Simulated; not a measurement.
We consider rock-salt NaBr, described by RPBE (PAW).

Numerical settings: plane-wave cutoff 520 eV, 10×10×10 k mesh, Fermi–Dirac smearing 0.01 eV, scalar-relativistic PAW data made under PBE.

The direct gap at Γ against volume; x = 100 ln(V/29.713 Å³). One gap is withheld.

```csv
V (Å³/atom),x,gap (eV)
27.930,-6.19,4.319
28.524,-4.08,4.262
29.118,-2.02,4.207
29.713,0.00,4.155
30.307,1.98,4.106
30.901,3.92,4.058
31.495,5.82,?
```

Problem. Fit a straight line to the rows shown, give the volume deformation potential and predict the withheld gap.

Solution. Means of the 6 rows: x̄ = -1.065, ȳ = 4.1845 eV. Σ(x − x̄)(y − ȳ) = -1.8455 and Σ(x − x̄)² = 71.524, so the slope is -0.0258 eV per unit of x, and dE_g/d ln V = -2.6 eV. At x = 5.82: 4.1845 + (-0.0258) × (5.82 − (-1.065)) = 4.007 eV. The run gives 4.013 eV, 0.006 eV above the line, as the curve bends the same way over all rows.

Measured, for comparison: band gap 7.1 eV (temperature not stated, no zero-point or thermal correction; as tabulated in Aguado et al. (1998), arXiv:cond-mat/9809176).

Spin–orbit coupling is not included.

Note: the cell is over a tenth larger than the published one: RPBE overestimates the volume of this soft ionic crystal.

The program is a first-principles code.
